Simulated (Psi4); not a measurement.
# CAM-B3LYP/def2-TZVPPD run of HNO (nitroxyl)

Aim: the energy change on altering one bond length of HNO (nitroxyl) at CAM-B3LYP/def2-TZVPPD, from 2 runs. 

Program for the calculation: Psi4 1.11.

1 further run of the same task is left out (set aside as unsound or not needed).

**Experimental background.**

From NIST CCCBDB, for the gas: dipole moment 1.67 D.

How close the calculation comes is told below.

## Step 1: Starting point

The species is HNO (3 atoms), meant as a singlet with charge 0. As SMILES, `N=O`. The coordinates come from a PBE0-D4/def2-TZVP relaxation.

Bond lengths: N1–O2 1.190 Å, N1–H3 1.063 Å. Angles: O2–N1–H3 108.9°.

## Step 2: Energy and forces at CAM-B3LYP/def2-TZVPPD

hno.py reads:

```python
import psi4

psi4.set_memory(2200000000)
psi4.set_num_threads(1)
psi4.set_output_file('hno.out', False)

geom = psi4.geometry("""
0 1
N     -0.283700     0.312790    -0.117160
O      0.755300     0.397200     0.456500
H     -0.471600    -0.709980    -0.339350
units angstrom
symmetry c1
""")

psi4.set_options({
    'puream': True,
    'e_convergence': 1e-09,
    'd_convergence': 1e-08,
    'scf_type': 'pk',
    'dft_radial_points': 99,
    'dft_spherical_points': 590,
})

energy_value, wavefunction = psi4.gradient('cam-b3lyp/def2-TZVPPD', return_wfn=True)
print('gradient / Eh bohr^-1')
print(energy_value.np.round(6))
print(f'energy = {wavefunction.energy():.10f} Eh')
for k, v in sorted(psi4.core.scalar_variables().items()):
    print(f'{k:45s} {v:18.10f}')
```

The run is started by

```sh
python hno.py
```

hno.out (excerpt; [...] marks lines left out):

```text
[...]
  Running in c1 symmetry.
[...]
  Nuclear repulsion =   30.697191710216298
[...]
  Multiplicity = 1
[...]
  Nalpha       = 8
  Nbeta        = 8
[...]
    Number of basis functions: 94
[...]
   @RKS iter   1:  -130.43502472348973   -3.96396e-01   3.71573e-03 ADIIS/DIIS
[...]
   @RKS iter  10:  -130.48395330939263   -8.38440e-12   5.17791e-09 DIIS
[...]
    Orbital Energies [Eh]
    ---------------------
    Doubly Occupied:
       1A    -19.292241     2A    -14.525118     3A     -1.277956
       4A     -0.808472     5A     -0.618822     6A     -0.546898
       7A     -0.539118     8A     -0.319066
[...]
  @RKS Final Energy:  -130.48395330939263
   => Energetics <=
    Nuclear Repulsion Energy =             30.6971917102162983
    One-Electron Energy =                -238.5577006905411963
    Two-Electron Energy =                  88.9572861187279074
    DFT Exchange-Correlation Energy =     -11.5807304477956183
    Empirical Dispersion Energy =           0.0000000000000000
    VV10 Nonlocal Energy =                  0.0000000000000000
    Total Energy =                       -130.4839533093926320
[...]
 Multipole Moments:
 ------------------------------------------------------------------------------------
     Multipole            Electronic (a.u.)      Nuclear  (a.u.)        Total (a.u.)
 ------------------------------------------------------------------------------------
 L = 1.  Multiply by 2.5417464519 to convert [e a0] to [Debye]
 Dipole X            :          0.4908607           -0.8153048           -0.3244440
 Dipole Y            :          0.3851390           -0.9732402           -0.5881012
 Dipole Z            :         -0.0000000           -0.0000000           -0.0000000
 Magnitude           :                                                    0.6716599
[...]
  -Total Gradient:
     Atom            X                  Y                   Z
    ------   -----------------  -----------------  -----------------
       1        0.002321610513     0.004255189734    -0.000000000779
       2       -0.001398675203    -0.000222802078     0.000000000248
       3       -0.000921725977    -0.004032460236     0.000000000531
[...]
```

The script printed:

```text
gradient / Eh bohr^-1
[[ 0.002322  0.004255 -0.      ]
 [-0.001399 -0.000223  0.      ]
 [-0.000922 -0.004032  0.      ]]
energy = -130.4839533094 Eh
CURRENT ENERGY                                   -130.4839533094
CURRENT REFERENCE ENERGY                         -130.4839533094
DD SOLVATION ENERGY                                 0.0000000000
DFT FUNCTIONAL TOTAL ENERGY                      -130.4839533094
DFT TOTAL ENERGY                                 -130.4839533094
DFT VV10 ENERGY                                     0.0000000000
DFT XC ENERGY                                     -11.5807304478
GRID ELECTRONS ALPHA                                7.9999999872
GRID ELECTRONS BETA                                 7.9999999872
GRID ELECTRONS TOTAL                               15.9999999745
NUCLEAR REPULSION ENERGY                           30.6971917102
ONE-ELECTRON ENERGY                              -238.5577006905
PCM POLARIZATION ENERGY                             0.0000000000
PE ENERGY                                           0.0000000000
SCF ITERATION ENERGY                             -130.4839533094
SCF ITERATIONS                                     10.0000000000
SCF TOTAL ENERGY                                 -130.4839533094
TWO-ELECTRON ENERGY                                88.9572861187
XC GRID RADIAL POINTS                              99.0000000000
XC GRID SPHERICAL POINTS                          590.0000000000
XC GRID TOTAL POINTS                           171884.0000000000
```

It took 39 s on 1 thread of Intel Xeon at 2.50GHz (Skylake/Cascade Lake), shared host; peak memory 0.88 GiB.

## Step 3: The distorted shape at the same level

input.inp reads:

```
memory 2.2 GB

molecule system {
  0 1
  N
  O 1 1.189845
  H 1 1.3824 2 108.86128
  symmetry c1
  no_reorient
  no_com
}

set {
  basis def2-TZVPPD
  reference rks
  puream true
  e_convergence 1e-09
  d_convergence 1e-08
  scf_type pk
  dft_radial_points 99
  dft_spherical_points 590
}

e_tot, wfn = gradient('cam-b3lyp', return_wfn=True)
print_variables()
```

The run is started by

```sh
psi4 input.inp input.out -n 1
```

input.out (excerpt; [...] marks lines left out):

```text
[...]
  Running in c1 symmetry.
[...]
  Nuclear repulsion =   29.605717169263173
[...]
  Multiplicity = 1
[...]
  Nalpha       = 8
  Nbeta        = 8
[...]
    Number of basis functions: 94
[...]
   @RKS iter   1:  -130.39672027860556   -4.83145e-01   3.91314e-03 DIIS/ADIIS
[...]
   @RKS iter  11:  -130.45444482775483   -2.47269e-12   2.63764e-09 DIIS
[...]
    Orbital Energies [Eh]
    ---------------------
    Doubly Occupied:
       1A    -19.312824     2A    -14.559913     3A     -1.288690
       4A     -0.771552     5A     -0.601227     6A     -0.558505
       7A     -0.550941     8A     -0.319790
[...]
  @RKS Final Energy:  -130.45444482775483
   => Energetics <=
    Nuclear Repulsion Energy =             29.6057171692631727
    One-Electron Energy =                -236.2979892736562988
    Two-Electron Energy =                  87.7371813042824300
    DFT Exchange-Correlation Energy =     -11.4993540276441486
    Empirical Dispersion Energy =           0.0000000000000000
    VV10 Nonlocal Energy =                  0.0000000000000000
    Total Energy =                       -130.4544448277548270
[...]
 Multipole Moments:
 ------------------------------------------------------------------------------------
     Multipole            Electronic (a.u.)      Nuclear  (a.u.)        Total (a.u.)
 ------------------------------------------------------------------------------------
 L = 1.  Multiply by 2.5417464519 to convert [e a0] to [Debye]
 Dipole X            :          0.8788624           -1.1864269           -0.3075645
 Dipole Y            :         -0.7931500            0.9761803            0.1830303
 Dipole Z            :          0.0000000            0.0000000            0.0000000
 Magnitude           :                                                    0.3579051
[...]
  -Total Gradient:
     Atom            X                  Y                   Z
    ------   -----------------  -----------------  -----------------
       1        0.064325505529     0.025405654053     0.000000001601
       2       -0.001369007816    -0.045667566836    -0.000000000599
       3       -0.062957395089     0.020263324373    -0.000000001002
[...]
```

Run time: 36 s. Hardware: 1 thread of Intel Xeon at 2.50GHz (Skylake/Cascade Lake), shared host; peak memory 0.87 GiB.

## Step 4: Results

At CAM-B3LYP/def2-TZVPPD:

```
                                                         quantity          value
                                        first shape: total energy  -130.48395 Eh
                                       first shape: dipole moment         1.71 D
                                         first shape: HOMO energy       -8.68 eV
                                         first shape: LUMO energy       -1.53 eV
                                       first shape: HOMO–LUMO gap        7.15 eV
                            first shape: largest force on an atom     0.249 eV/Å
                                    distorted shape: total energy  -130.45444 Eh
                                   distorted shape: dipole moment         0.91 D
                                     distorted shape: HOMO energy       -8.70 eV
                                     distorted shape: LUMO energy       -1.72 eV
                                   distorted shape: HOMO–LUMO gap        6.99 eV
                        distorted shape: largest force on an atom     3.556 eV/Å
energy change with the N1–H3 bond stretched from 1.063 to 1.382 Å       0.803 eV
```

With the N1–H3 bond stretched from 1.063 to 1.382 Å the energy rises by 0.80 eV (18.5 kcal/mol). The first shape isn't relaxed at this level, so the change isn't measured from a minimum. The measured dipole moment is 1.67 D (NIST CCCBDB); the computed value is 0.04 D (2.2 %) too high.
